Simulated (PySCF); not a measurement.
# Difluoroborane (BHF₂): spin-spin couplings and electronic excitations at several levels of theory

Aim: compute the spin-spin couplings and electronic excitations of Difluoroborane (BHF₂) (`FBF`) at several levels, and see how far they spread and what each costs.

Computed with PySCF 2.14.0, with density-fitted response routines of our own, on a single molecule in the gas phase. Atoms are numbered from 0 throughout.

**The experiment to reproduce.**

NIST CCCBDB Release 22 (SRD 101), experimental dipoles reports, for the gas: dipole moment 0.971 D.

The results are compared with them further down.

### Step 1. The molecule as given

4 atoms, charge 0, multiplicity 1; geometry from: GFN2-xTB. The atoms were then displaced at random by about 0.03 Å, so the start is not that level's minimum.

Bonds of the start (Å): F0–B1 1.32, B1–F2 1.33, B1–H3 1.28.

### Step 2. Geometry optimisation at PBE0-D3(BJ)/def2-SVP

What the job is given:

```
{"job": {"xc": "PBE0", "basis": "def2-SVP", "d3": "d3bj", "grid": 1, "shake": 0.03, "kind": "geom"}, "charge": 0, "multiplicity": 1}
F     -0.582090    -1.175310     0.005260
B      0.043160    -0.011920    -0.019300
F     -0.684630     1.107110    -0.025970
H      1.327320    -0.000770    -0.036170
```

Started as:

```console
$ OMP_NUM_THREADS=1 python probes_run.py task.json out
```

This one command runs all jobs of the session in turn.

Standard output:

```text
step   0  E = -224.84370974  max force = 0.033078
step   1  E = -224.84703818  max force = 0.008642
step   2  E = -224.84664468  max force = 0.006337
step   3  E = -224.84710462  max force = 0.002840
step   4  E = -224.84715505  max force = 0.001622
step   5  E = -224.84716151  max force = 0.000631
step   6  E = -224.84715482  max force = 0.001303
step   7  E = -224.84716185  max force = 0.000512
step   8  E = -224.84716306  max force = 0.000111
optimisation converged
```

Run time: 4.2 s. Hardware: 1 thread of Arm Neoverse V1, shared host; peak memory 0.25 GiB.

The steps of the relaxation: (the energy doesn't fall at every step)

```
step  energy from step 0 (eV)  largest force component (eV/Å)
   0                   0.0000                          1.7009
   1                  -0.0906                          0.4444
   2                  -0.0799                          0.3259
   3                  -0.0924                          0.1460
   4                  -0.0938                          0.0834
   5                  -0.0939                          0.0324
   6                  -0.0937                          0.0670
   7                  -0.0939                          0.0263
   8                  -0.0940                          0.0057
```

Close pairs (by a distance rule), those that changed most:

```
 bond  before (Å)  after (Å)  change (Å)
B1–H3       1.284      1.203      -0.082
B1–F2       1.335      1.313      -0.022
F0–B1       1.321      1.313      -0.008
```

The end geometry stands in the next job.

```csv
at the end point,value
point group (found at 0.08 Å tolerance),C2v
"rotational constants (GHz, main isotopes)","73.834, 10.496, 9.190"
dipole moment (D),0.79
```

### Step 3. Indirect couplings: B3LYP/cc-pVTZ

What the job is given:

```
{"job": {"kind": "j", "xc": "B3LYP", "basis": "cc-pVTZ"}, "charge": 0, "multiplicity": 1}
F     -0.579687    -1.163534     0.011121
B      0.063276    -0.019108    -0.019462
F     -0.645041     1.086499    -0.031102
H      1.265212     0.015253    -0.036737
```

Level: B3LYP/cc-pVTZ indirect spin-spin coupling, non-relativistic, gas phase.

Standard output:

```text
coarse grid: 3880 points
cycle   1  E = -225.2851066476  dE =  2.219e-01  |g| = 6.568e-01  |ddm| = 4.051e+00
cycle   2  E = -225.1866745458  dE =  9.843e-02  |g| = 1.078e+00  |ddm| = 1.713e+00
cycle   3  E = -225.3485487358  dE = -1.619e-01  |g| = 1.136e-02  |ddm| = 1.037e+00
cycle   4  E = -225.3485744234  dE = -2.569e-05  |g| = 4.176e-03  |ddm| = 2.370e-02
cycle   5  E = -225.3485773497  dE = -2.926e-06  |g| = 5.675e-04  |ddm| = 6.074e-03
final grid: 39792 points
cycle   6  E = -225.3450295464  dE = -9.825e-05  |g| = 2.231e-03  |ddm| = 5.119e-02
cycle   7  E = -225.3450293245  dE =  2.220e-07  |g| = 2.331e-03  |ddm| = 3.896e-03
cycle   8  E = -225.3450299896  dE = -6.651e-07  |g| = 6.678e-04  |ddm| = 2.769e-03
cycle   9  E = -225.3450300490  dE = -5.947e-08  |g| = 1.117e-04  |ddm| = 6.680e-04
cycle  10  E = -225.3450300504  dE = -1.402e-09  |g| = 4.753e-05  |ddm| = 1.446e-04
cycle  11  E = -225.3450300507  dE = -2.949e-10  |g| = 3.927e-06  |ddm| = 4.823e-05
converged SCF energy = -225.3450300507

Indirect spin-spin couplings (Hz)
  i      j    bonds     total        FC       PSO       DSO        SD
  0 F    1 B    1   -166.239  -114.006   -52.716     0.664    -0.181
  0 F    2 F    2   -259.782     1.543  -264.176    -1.408     4.259
  0 F    3 H    2     98.423   103.001    -3.539    -1.614     0.574
  1 B    2 F    1   -166.228  -114.003   -52.708     0.664    -0.181
  1 B    3 H    1    206.747   206.002    -1.196     1.252     0.690
  2 F    3 H    2     98.406   102.978    -3.534    -1.614     0.575
```

Wall time 2.6 s (1 thread of Arm Neoverse V1, shared host); peak memory 0.35 GiB.

The basis is not made for couplings: without tight functions at the nuclei these values are rough.

A choice of the couplings up to four bonds, sorted by the number of bonds, with means over like pairs; isotopes 11B, 19F, 1H:

| pair | bonds | J (Hz) | Fermi contact (Hz) |
| --- | --- | --- | --- |
| B1–H3 | 1 | 206.7 | 206.0 |
| F0–B1 | 1 | -166.2 | -114.0 |
| F0–F2 | 2 | -259.8 | 1.5 |
| F0–H3 | 2 | 98.4 | 103.0 |

Quadrupole couplings from the field gradients of the same density:

| atom | isotope | eQq/h (MHz) | η |
| --- | --- | --- | --- |
| B1 | 11B | 3.772 | 0.51 |

### Step 4. J couplings: B3LYP/6-31G*

What the job is given:

```
{"job": {"kind": "j", "xc": "B3LYP", "basis": "6-31G*"}, "charge": 0, "multiplicity": 1}
F     -0.579687    -1.163534     0.011121
B      0.063276    -0.019108    -0.019462
F     -0.645041     1.086499    -0.031102
H      1.265212     0.015253    -0.036737
```

With the program's defaults for keys left out, this is: B3LYP/6-31G* indirect spin-spin coupling, non-relativistic, gas phase.

Standard output:

```text
coarse grid: 3880 points
cycle   1  E = -225.1704644405  dE =  2.199e-01  |g| = 6.626e-01  |ddm| = 1.834e+00
cycle   2  E = -225.0764274282  dE =  9.404e-02  |g| = 1.027e+00  |ddm| = 9.322e-01
cycle   3  E = -225.2406908354  dE = -1.643e-01  |g| = 1.293e-02  |ddm| = 5.734e-01
cycle   4  E = -225.2407338340  dE = -4.300e-05  |g| = 3.161e-03  |ddm| = 1.623e-02
cycle   5  E = -225.2407363619  dE = -2.528e-06  |g| = 5.996e-04  |ddm| = 3.319e-03
final grid: 39792 points
cycle   6  E = -225.2420974855  dE = -2.097e-05  |g| = 7.424e-04  |ddm| = 1.307e-02
cycle   7  E = -225.2420975595  dE = -7.393e-08  |g| = 4.862e-04  |ddm| = 9.133e-04
cycle   8  E = -225.2420975833  dE = -2.382e-08  |g| = 2.806e-04  |ddm| = 3.938e-04
cycle   9  E = -225.2420975955  dE = -1.224e-08  |g| = 3.395e-05  |ddm| = 1.666e-04
cycle  10  E = -225.2420975957  dE = -1.674e-10  |g| = 1.401e-05  |ddm| = 2.625e-05
converged SCF energy = -225.2420975957

Indirect spin-spin couplings (Hz)
  i      j    bonds     total        FC       PSO       DSO        SD
  0 F    1 B    1    -58.294   -14.512   -43.871     0.801    -0.712
  0 F    2 F    2   -165.604    85.060  -254.332    -1.220     4.888
  0 F    3 H    2     95.768   100.708    -4.018    -1.458     0.535
  1 B    2 F    1    -58.305   -14.530   -43.864     0.801    -0.712
  1 B    3 H    1    219.631   218.970    -1.166     1.336     0.491
  2 F    3 H    2     95.748   100.683    -4.013    -1.458     0.536
```

It took 1.1 s on 1 thread of Arm Neoverse V1, shared host; peak memory 0.35 GiB.

The basis is not made for couplings: without tight functions at the nuclei these values are rough.

In short: J(B1,H3) 219.6 Hz, J(F0,F2) -165.6 Hz, J(F0,H3) 95.8 Hz (means over like pairs).

### Step 5. Excited states and response: HF/def2-SVPD

What the job is given:

```
{"job": {"kind": "uv", "xc": "HF", "basis": "def2-SVPD", "ip": true}, "charge": 0, "multiplicity": 1}
F     -0.579687    -1.163534     0.011121
B      0.063276    -0.019108    -0.019462
F     -0.645041     1.086499    -0.031102
H      1.265212     0.015253    -0.036737
```

With the program's defaults for keys left out, this is: TDDFT HF/def2-SVPD, vertical, gas phase, core orbitals frozen in the response.

Standard output:

```text
final grid: 39792 points
cycle   1  E = -224.0254282310  dE =  1.807e-01  |g| = 5.565e-01  |ddm| = 2.137e+00
cycle   2  E = -224.0780455661  dE = -5.262e-02  |g| = 2.941e-01  |ddm| = 6.501e-01
cycle   3  E = -224.0918943222  dE = -1.385e-02  |g| = 4.304e-02  |ddm| = 2.134e-01
cycle   4  E = -224.0924075380  dE = -5.132e-04  |g| = 7.984e-03  |ddm| = 7.414e-02
cycle   5  E = -224.0924352252  dE = -2.769e-05  |g| = 1.367e-03  |ddm| = 2.197e-02
cycle   6  E = -224.0924362549  dE = -1.030e-06  |g| = 2.553e-04  |ddm| = 5.324e-03
cycle   7  E = -224.0924362892  dE = -3.433e-08  |g| = 4.197e-05  |ddm| = 7.587e-04
cycle   8  E = -224.0924362901  dE = -8.795e-10  |g| = 5.735e-06  |ddm| = 1.021e-04
converged SCF energy = -224.0924362901

Static polarisability (au): isotropic 14.291, principal 12.457 15.194 15.222

Singlet excitations
state   eV       nm        f      main configurations
  1   9.9489    124.6   0.08612   H->L+1 0.87
  2  12.3778    100.2   0.00567   H->L 0.93
  3  12.6373     98.1   0.00000   H-1->L+1 0.82, H-1->L+8 0.11
  4  13.1750     94.1   0.42795   H->L+2 0.84
  5  13.2206     93.8   0.05997   H->L+3 0.60, H->L+5 0.14, H-2->L+1 0.13
  6  13.8288     89.7   0.11211   H-2->L+1 0.64, H->L+3 0.10, H-1->L 0.08
  7  14.7073     84.3   0.00000   H-2->L 0.73, H-2->L+2 0.12
  8  14.7889     83.8   0.23892   H-1->L 0.61, H->L+5 0.11
  9  14.8251     83.6   0.03386   H-4->L+1 0.72, H-4->L+8 0.09
 10  15.0979     82.1   0.03651   H-3->L+1 0.75

Triplet excitations (Tamm-Dancoff, eV): 8.2916 11.1033 11.7898 12.1030
Vertical ionisation energy (delta-SCF) = 14.1565 eV
```

It took 0.78 s on 1 thread of Arm Neoverse V1, shared host; peak memory 0.35 GiB.

Frontier orbitals and where they lie:

| orbital | eV | atoms |
| --- | --- | --- |
| HOMO−3 | -19.80 | F0 44 %, F2 44 %, B1 11 % |
| HOMO−2 | -18.33 | F2 47 %, F0 47 %, B1 7 % |
| HOMO−1 | -18.15 | F2 48 %, F0 48 % |
| HOMO | -15.26 | B1 35 %, H3 35 %, F0 15 % |
| LUMO | 2.10 | B1 87 %, F2 5 %, F0 5 % |
| LUMO+1 | 3.11 | B1 47 %, H3 19 %, F0 17 % |
| LUMO+2 | 4.19 | H3 31 %, B1 26 %, F2 22 % |

With each of the 10 states as a Gaussian band of 0.4 eV half-width at 1/e, the curve within the window shown has maxima at 125 nm (ε 3,500) L/(mol cm). Beyond the last state computed it falls off for lack of states. The curve at chosen wavelengths:

```csv
nm,ε (L/mol/cm)
100,664
101,335
103,117
104,64
105,30
106,13
108,1
109,0
110,0
112,1
113,5
114,16
115,46
117,253
118,497
119,877
120,1393
122,2621
123,3132
124,3433
126,3238
127,2807
128,2266
129,1709
131,804
132,505
```

Ground-state properties from the same run:

```
           property  computed  measured
  dipole moment (D)      1.15      0.97
polarisability (Å³)      2.12         –
 HOMO–LUMO gap (eV)     17.37         –
      −ε(HOMO) (eV)     15.26         –
```

Measured: gas; NIST CCCBDB Release 22 (SRD 101), experimental dipoles.

### Step 6. TDDFT and polarisability: LDA/def2-SVPD

What the job is given:

```
{"job": {"kind": "uv", "xc": "LDA", "basis": "def2-SVPD", "ip": true}, "charge": 0, "multiplicity": 1}
F     -0.579687    -1.163534     0.011121
B      0.063276    -0.019108    -0.019462
F     -0.645041     1.086499    -0.031102
H      1.265212     0.015253    -0.036737
```

Level: TDDFT LDA/def2-SVPD, vertical, gas phase, core orbitals frozen in the response.

Standard output:

```text
coarse grid: 3880 points
cycle   1  E = -223.4914299588  dE =  1.933e-01  |g| = 4.836e-01  |ddm| = 2.425e+00
cycle   2  E = -223.3658703442  dE =  1.256e-01  |g| = 1.017e+00  |ddm| = 1.086e+00
cycle   3  E = -223.5307724535  dE = -1.649e-01  |g| = 1.897e-02  |ddm| = 6.735e-01
cycle   4  E = -223.5308852859  dE = -1.128e-04  |g| = 6.768e-03  |ddm| = 3.729e-02
cycle   5  E = -223.5308953946  dE = -1.011e-05  |g| = 1.199e-03  |ddm| = 7.751e-03
cycle   6  E = -223.5308956557  dE = -2.611e-07  |g| = 2.725e-04  |ddm| = 1.634e-03
final grid: 39792 points
cycle   7  E = -223.5378259110  dE = -4.577e-05  |g| = 3.193e-03  |ddm| = 3.310e-02
cycle   8  E = -223.5378216994  dE =  4.212e-06  |g| = 6.040e-03  |ddm| = 5.757e-03
cycle   9  E = -223.5378275575  dE = -5.858e-06  |g| = 2.146e-04  |ddm| = 3.962e-03
cycle  10  E = -223.5378275649  dE = -7.409e-09  |g| = 9.506e-05  |ddm| = 2.422e-04
cycle  11  E = -223.5378275661  dE = -1.187e-09  |g| = 4.376e-05  |ddm| = 9.179e-05
cycle  12  E = -223.5378275664  dE = -3.175e-10  |g| = 1.248e-06  |ddm| = 3.248e-05
converged SCF energy = -223.5378275664

Static polarisability (au): isotropic 17.592, principal 14.867 18.615 19.295

Singlet excitations
state   eV       nm        f      main configurations
  1   7.9199    156.5   0.04019   H->L 0.99
  2   8.8096    140.7   0.00000   H-1->L 1.00
  3   9.6785    128.1   0.01568   H->L+1 0.99
  4  10.2239    121.3   0.01773   H-2->L 0.79, H->L+3 0.10, H-1->L+1 0.09
  5  10.8116    114.7   0.01234   H-1->L+1 0.80, H->L+3 0.18
  6  10.9321    113.4   0.28133   H->L+2 0.96
  7  11.2537    110.2   0.26516   H->L+3 0.70, H-2->L 0.13, H-1->L+1 0.10
  8  11.3134    109.6   0.00000   H-2->L+1 1.00
  9  11.3592    109.1   0.02676   H-4->L 0.96
 10  11.6503    106.4   0.01839   H-3->L 0.81, H-1->L+3 0.14

Triplet excitations (Tamm-Dancoff, eV): 7.0394 8.5860 8.9239 9.3258
Vertical ionisation energy (delta-SCF) = 13.7312 eV
Vertical electron affinity (delta-SCF) = -1.6546 eV
```

Wall time 3.8 s (1 thread of Arm Neoverse V1, shared host); peak memory 0.35 GiB.

In short: HOMO -9.28 eV, LUMO -1.84 eV; lowest singlet 7.92 eV.

### Step 7. TDDFT and polarisability: PBE/def2-SVPD

What the job is given:

```
{"job": {"kind": "uv", "xc": "PBE", "basis": "def2-SVPD", "ip": true}, "charge": 0, "multiplicity": 1}
F     -0.579687    -1.163534     0.011121
B      0.063276    -0.019108    -0.019462
F     -0.645041     1.086499    -0.031102
H      1.265212     0.015253    -0.036737
```

Level: TDDFT PBE/def2-SVPD, vertical, gas phase, core orbitals frozen in the response.

Standard output:

```text
coarse grid: 3880 points
cycle   1  E = -224.7707984186  dE =  2.058e-01  |g| = 5.281e-01  |ddm| = 2.424e+00
cycle   2  E = -224.6299127013  dE =  1.409e-01  |g| = 1.076e+00  |ddm| = 1.137e+00
cycle   3  E = -224.8169744621  dE = -1.871e-01  |g| = 2.319e-02  |ddm| = 7.246e-01
cycle   4  E = -224.8171505516  dE = -1.761e-04  |g| = 6.397e-03  |ddm| = 5.164e-02
cycle   5  E = -224.8171601663  dE = -9.615e-06  |g| = 1.218e-03  |ddm| = 7.798e-03
final grid: 39792 points
cycle   6  E = -224.8548841857  dE = -5.019e-05  |g| = 1.720e-03  |ddm| = 3.658e-02
cycle   7  E = -224.8548836745  dE =  5.112e-07  |g| = 2.622e-03  |ddm| = 3.856e-03
cycle   8  E = -224.8548848537  dE = -1.179e-06  |g| = 4.373e-04  |ddm| = 1.973e-03
cycle   9  E = -224.8548848900  dE = -3.628e-08  |g| = 7.738e-05  |ddm| = 5.931e-04
cycle  10  E = -224.8548848910  dE = -1.035e-09  |g| = 3.377e-05  |ddm| = 1.068e-04
cycle  11  E = -224.8548848912  dE = -1.671e-10  |g| = 1.106e-05  |ddm| = 3.014e-05
converged SCF energy = -224.8548848912

Static polarisability (au): isotropic 17.490, principal 14.730 18.564 19.176

Singlet excitations
state   eV       nm        f      main configurations
  1   8.0668    153.7   0.03832   H->L 0.99
  2   8.8545    140.0   0.00000   H-1->L 1.00
  3   9.5400    130.0   0.01467   H->L+1 0.99
  4  10.1805    121.8   0.00873   H-2->L 0.70, H-1->L+1 0.20
  5  10.5569    117.4   0.03304   H-1->L+1 0.74, H->L+3 0.14, H-2->L 0.10
  6  10.8940    113.8   0.26325   H->L+2 0.97
  7  11.0104    112.6   0.00000   H-2->L+1 1.00
  8  11.1339    111.4   0.21953   H->L+3 0.75, H-2->L 0.13
  9  11.4011    108.7   0.02339   H-4->L 0.96
 10  11.5397    107.4   0.01537   H-3->L 0.77, H-1->L+3 0.18

Triplet excitations (Tamm-Dancoff, eV): 7.0705 8.6048 8.8885 9.1636
Vertical ionisation energy (delta-SCF) = 13.5924 eV
Vertical electron affinity (delta-SCF) = -1.7815 eV
```

It took 7.4 s on 1 thread of Arm Neoverse V1, shared host; peak memory 0.35 GiB.

In short: HOMO -9.20 eV, LUMO -1.54 eV; lowest singlet 8.07 eV.

### Step 8. Ultraviolet spectrum: B3LYP/def2-SVPD

What the job is given:

```
{"job": {"kind": "uv", "xc": "B3LYP", "basis": "def2-SVPD", "ip": true}, "charge": 0, "multiplicity": 1}
F     -0.579687    -1.163534     0.011121
B      0.063276    -0.019108    -0.019462
F     -0.645041     1.086499    -0.031102
H      1.265212     0.015253    -0.036737
```

Level: TDDFT B3LYP/def2-SVPD, vertical, gas phase, core orbitals frozen in the response.

Standard output:

```text
coarse grid: 3880 points
cycle   1  E = -225.0130999246  dE =  2.042e-01  |g| = 5.657e-01  |ddm| = 2.340e+00
cycle   2  E = -224.9340259419  dE =  7.907e-02  |g| = 9.156e-01  |ddm| = 1.023e+00
cycle   3  E = -225.0665490600  dE = -1.325e-01  |g| = 1.652e-02  |ddm| = 5.947e-01
cycle   4  E = -225.0665989771  dE = -4.992e-05  |g| = 5.251e-03  |ddm| = 3.206e-02
cycle   5  E = -225.0666043861  dE = -5.409e-06  |g| = 6.839e-04  |ddm| = 6.910e-03
final grid: 39792 points
cycle   6  E = -225.0933646912  dE = -3.272e-05  |g| = 8.411e-04  |ddm| = 2.640e-02
cycle   7  E = -225.0933647875  dE = -9.626e-08  |g| = 5.088e-04  |ddm| = 1.254e-03
cycle   8  E = -225.0933648143  dE = -2.683e-08  |g| = 3.274e-04  |ddm| = 5.336e-04
cycle   9  E = -225.0933648309  dE = -1.658e-08  |g| = 3.163e-05  |ddm| = 2.239e-04
cycle  10  E = -225.0933648310  dE = -1.554e-10  |g| = 1.332e-05  |ddm| = 4.393e-05
converged SCF energy = -225.0933648310

Static polarisability (au): isotropic 16.581, principal 14.061 17.632 18.050

Singlet excitations
state   eV       nm        f      main configurations
  1   8.5274    145.4   0.04635   H->L 0.99
  2   9.6259    128.8   0.00000   H-1->L 0.99
  3  10.2546    120.9   0.01342   H->L+1 0.99
  4  10.8806    113.9   0.01844   H-2->L 0.81, H->L+3 0.10
  5  11.3580    109.2   0.00009   H-1->L+1 0.69, H->L+3 0.30
  6  11.4991    107.8   0.31147   H->L+2 0.98
  7  11.8388    104.7   0.00000   H-2->L+1 0.98
  8  11.8892    104.3   0.27856   H->L+3 0.59, H-1->L+1 0.25, H-2->L 0.14
  9  12.1040    102.4   0.02391   H-4->L 0.96
 10  12.2810    101.0   0.02215   H-3->L 0.85, H-1->L+3 0.09

Triplet excitations (Tamm-Dancoff, eV): 7.5209 9.3916 9.5503 9.8620
Vertical ionisation energy (delta-SCF) = 14.1181 eV
```

Run time: 3.4 s. Hardware: 1 thread of Arm Neoverse V1, shared host; peak memory 0.35 GiB.

In short: HOMO -10.71 eV, LUMO -0.76 eV; lowest singlet 8.53 eV.

### Step 9. Excited states and response: PBE0/def2-SVPD

What the job is given:

```
{"job": {"kind": "uv", "xc": "PBE0", "basis": "def2-SVPD", "ip": true}, "charge": 0, "multiplicity": 1}
F     -0.579687    -1.163534     0.011121
B      0.063276    -0.019108    -0.019462
F     -0.645041     1.086499    -0.031102
H      1.265212     0.015253    -0.036737
```

Level: TDDFT PBE0/def2-SVPD, vertical, gas phase, core orbitals frozen in the response.

Standard output:

```text
coarse grid: 3880 points
cycle   1  E = -224.7836391974  dE =  1.993e-01  |g| = 5.257e-01  |ddm| = 2.304e+00
cycle   2  E = -224.7348747351  dE =  4.876e-02  |g| = 7.749e-01  |ddm| = 8.921e-01
cycle   3  E = -224.8306467717  dE = -9.577e-02  |g| = 1.622e-02  |ddm| = 5.009e-01
cycle   4  E = -224.8306921833  dE = -4.541e-05  |g| = 4.971e-03  |ddm| = 2.909e-02
cycle   5  E = -224.8306971536  dE = -4.970e-06  |g| = 4.663e-04  |ddm| = 6.511e-03
final grid: 39792 points
cycle   6  E = -224.8589627090  dE = -2.977e-05  |g| = 1.323e-03  |ddm| = 2.579e-02
cycle   7  E = -224.8589630189  dE = -3.099e-07  |g| = 7.450e-04  |ddm| = 3.363e-03
cycle   8  E = -224.8589631220  dE = -1.032e-07  |g| = 2.530e-04  |ddm| = 1.046e-03
cycle   9  E = -224.8589631306  dE = -8.575e-09  |g| = 8.582e-05  |ddm| = 2.045e-04
cycle  10  E = -224.8589631319  dE = -1.312e-09  |g| = 6.541e-06  |ddm| = 7.493e-05
cycle  11  E = -224.8589631319  dE = -6.423e-12  |g| = 1.779e-06  |ddm| = 6.397e-06
converged SCF energy = -224.8589631319

Static polarisability (au): isotropic 16.340, principal 13.919 17.318 17.783

Singlet excitations
state   eV       nm        f      main configurations
  1   8.5977    144.2   0.04892   H->L 0.99
  2   9.8080    126.4   0.00000   H-1->L 0.99
  3  10.5100    118.0   0.01107   H->L+1 0.99
  4  11.0763    111.9   0.02249   H-2->L 0.84, H->L+3 0.10
  5  11.6640    106.3   0.00282   H-1->L+1 0.61, H->L+3 0.37
  6  11.7121    105.9   0.32326   H->L+2 0.98
  7  12.1780    101.8   0.00004   H-2->L+1 0.97
  8  12.1880    101.7   0.29096   H->L+3 0.52, H-1->L+1 0.34, H-2->L 0.11
  9  12.2991    100.8   0.02635   H-4->L 0.97
 10  12.4810     99.3   0.02934   H-3->L 0.88

Triplet excitations (Tamm-Dancoff, eV): 7.4497 9.5586 9.6841 10.0727
Vertical ionisation energy (delta-SCF) = 14.0891 eV
```

It took 3.5 s on 1 thread of Arm Neoverse V1, shared host; peak memory 0.35 GiB.

Key values: HOMO -10.93 eV, LUMO -0.46 eV; lowest singlet 8.60 eV.

[end of part 1 of 2]
